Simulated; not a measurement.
### Question
SrO (rock salt, Fm-3m) is relaxed with DFT-PBE with PAW potentials. What lattice parameters of the conventional cell result?

### Answer
a = 5.195 Å.

### Question
Is it a metal or does it have a gap at this level?

### Answer
A gap of 3.33 eV, indirect.

Measured, for comparison: a (Å) 5.160 [room temperature; 300 K; as given in Juan A. Santana, Jaron T. Krogel, Paul R. C. Kent et al., The Journal of Chemical Physics (2016), arXiv:1608.06321] against 5.195. The calculation is for a static lattice.

The cell was relaxed with PBE under the symmetry of its start. Scalar-relativistic: spin–orbit coupling is off unless named, which matters more the heavier the elements.

Potentials: the earlier of the program's two PAW sets.
